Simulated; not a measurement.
## Property card for MoSe2

MoSe$_{2}$:
```xyz
6
Lattice="3.3077 0.0000 0.0000 -1.6539 2.8646 0.0000 0.0000 0.0000 13.1688" Properties=species:S:1:pos:R:3 pbc="T T T"
Mo     1.6539     0.9549     3.2922
Mo     0.0000     1.9097     9.8766
Se     0.0000     1.9097     4.9475
Se     1.6539     0.9549     8.2213
Se     1.6539     0.9549    11.5320
Se     0.0000     1.9097     1.6369
```

Space group P6_3/mmc (No. 194); conventional cell a = 3.308 Å, b = 3.308 Å, c = 13.169 Å, α = 90.00°, β = 90.00°, γ = 120.00°.

Method: the unnamed program at the r²SCAN+D4 level (PAW). Geometry: relaxed at this level of theory. Other levels are named where they apply.

Cell and energy:

```
Quantity                                                      Result
-----------------------------------------------------  -------------
Volume per atom                                             20.80 Å³
Density                                                   6.76 g/cm³
Formation energy from the elements (no fitted shifts)  -0.76 eV/atom
```

Electronic structure:

```
Quantity                                                                                           Value
----------------------------------------  --------------------------------------------------------------
Band gap                                                                              1.03 eV (indirect)
Valence-band maximum                                                                                at Γ
Conduction-band minimum                   on the K–Γ line, 45 % of the way from K (6 equivalent valleys)
Smallest direct gap on the standard path                                                         1.49 eV
Electron effective mass                                           0.51, 0.55, 0.80 mₑ (principal values)
Hole effective mass                                                0.86, 0.86, 1.1 mₑ (principal values)
HSE06 gap on the r²SCAN+D4 cell                                                                  1.42 eV
```

Mechanics:

```
Item                                                                                             Value
--------------------------------------------  --------------------------------------------------------
Elastic constants (relaxed ions, GPa)         C11 = 182, C12 = 45.1, C13 = 9.7, C33 = 42.2, C44 = 13.8
Mechanical stability                                            stable (all eigenvalues of C positive)
Hill bulk and shear moduli                                                           47.0 and 32.8 GPa
Young's modulus                                                                               79.8 GPa
Poisson's ratio                                                                                   0.22
Debye temperature from the elastic constants                                                     264 K
```

Dielectric response:

```
Item                                                                         Result
--------------------------------------------------------  -------------------------
Electronic dielectric constant ε∞ (DFPT)                  15.9 (xx = yy), 6.55 (zz)
Static dielectric constant ε0 (ions relaxed, cell fixed)  16.3 (xx = yy), 6.61 (zz)
Born charges (a third of the trace)                            Mo -1.33, Se +0.67 e
```

Phonons:

```
Quantity                                                             Value
--------------------------------------------------  ----------------------
Highest zone-centre frequency (without LO–TO term)                355 cm⁻¹
Zone-centre stability                               no imaginary mode at Γ
```

Measured values beside these (the calculation is for a static lattice, so differences also hold thermal and zero-point effects unless the basis says static lattice):

| quantity | measured | r²SCAN+D4 | basis and source |
|---|---|---|---|
| gap (eV) | 1.09 | 1.03 (no spin–orbit coupling); HSE06 1.42 | bulk 2H; room temperature; as given in Carlos M. O. Bastos, Rafael Besse, Juarez L. F. Da Silva et al., Physical Review Materials (2019), arXiv:1903.08112 |
| a (Å) | 3.289 | 3.308 | room temperature; 300 K; as given in arXiv:1605.07067 |
| c (Å) | 12.927 | 13.169 | room temperature; 300 K; as given in arXiv:1605.07067 |

The cell was relaxed with r²SCAN+D4 under the symmetry of its start. The run is not spin-polarised. The references are the lowest solids computed at this level, not always the standard phases. Spin–orbit coupling is left out wherever it is not named.

Potentials: the later of the program's two PAW sets.
